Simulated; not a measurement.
**Computed properties of Ta**

Ta:
```
Ta
1.0
   -1.65033     1.65033     1.65033
    1.65033    -1.65033     1.65033
    1.65033     1.65033    -1.65033
Ta
1
Direct
  0.00000   0.00000   0.00000
```

Space group Im-3m (No. 229), bcc (W type); conventional cell a = 3.301 Å, b = 3.301 Å, c = 3.301 Å, α = 90.00°, β = 90.00°, γ = 90.00°.

Method: the unnamed program at the r²SCAN+D4 level (PAW). Geometry: relaxed at this level of theory. Other levels are named where they apply.

Cell and energy:

```
Item                  Result
---------------  -----------
Volume per atom     17.98 Å³
Density          16.71 g/cm³
```

Electronic structure:

```
Quantity                                                                   Result
------------------------------------  -------------------------------------------
Electronic character                                            metallic (no gap)
Density of states at the Fermi level  1.2 states/eV per atom (mean over ±0.08 eV)
```

Mechanics:

```
Quantity                                                                       Value
--------------------------------------------  --------------------------------------
Bulk modulus (Birch–Murnaghan fit)                                           204 GPa
Pressure derivative B′                                                           3.8
Elastic constants (relaxed ions, GPa)               C11 = 278, C12 = 167, C44 = 75.3
Mechanical stability                          stable (all eigenvalues of C positive)
Hill bulk and shear moduli                                          204 and 66.5 GPa
Young's modulus                                                              180 GPa
Poisson's ratio                                                                 0.35
Debye temperature from the elastic constants                                   255 K
```

Measured values beside these (the calculation is for a static lattice, so differences also hold thermal and zero-point effects unless the basis says static lattice):

| quantity | measured | r²SCAN+D4 | basis and source |
|---|---|---|---|
| a (Å) | 3.299 | 3.301 | static lattice; 0 K; static lattice: zero-point anharmonic expansion removed; as given in Daniel Mejia-Rodriguez, S. B. Trickey, Physical review. B. (2018), arXiv:1807.09216 |
| B₀ (GPa) | 198 | 204 | static lattice; 0 K; corrected for temperature and zero-point phonon effects; as given in H. Levämäki, M. P. J. Punkkinen, K. Kokko et al., Physical Review B (2014), arXiv:1402.3671 |
| C11 (GPa) | 266 | 278 | 0 K or low temperature; 0 K; extrapolated to 0 K; zero-point effects included; as given in Rui Wang, Xiaoxiao Ma, Linfeng Zhang et al., Physical Review Materials (2022), arXiv:2209.12322 |
| C12 (GPa) | 158 | 167 | 0 K or low temperature; 0 K; extrapolated to 0 K; zero-point effects included; as given in Rui Wang, Xiaoxiao Ma, Linfeng Zhang et al., Physical Review Materials (2022), arXiv:2209.12322 |
| C44 (GPa) | 87.4 | 75.3 | 0 K or low temperature; 0 K; extrapolated to 0 K; zero-point effects included; as given in Rui Wang, Xiaoxiao Ma, Linfeng Zhang et al., Physical Review Materials (2022), arXiv:2209.12322 |

The r²SCAN+D4 relaxation kept the symmetry of its start. The run is not spin-polarised. The pairwise dispersion correction was not fitted to metals. As this level gives no gap, shear constants depend on the k-mesh and smearing (Fermi–Dirac, 0.1 eV here). Scalar-relativistic: spin–orbit coupling is off unless named, which matters more the heavier the elements.

Potentials: the later of the program's two PAW sets.
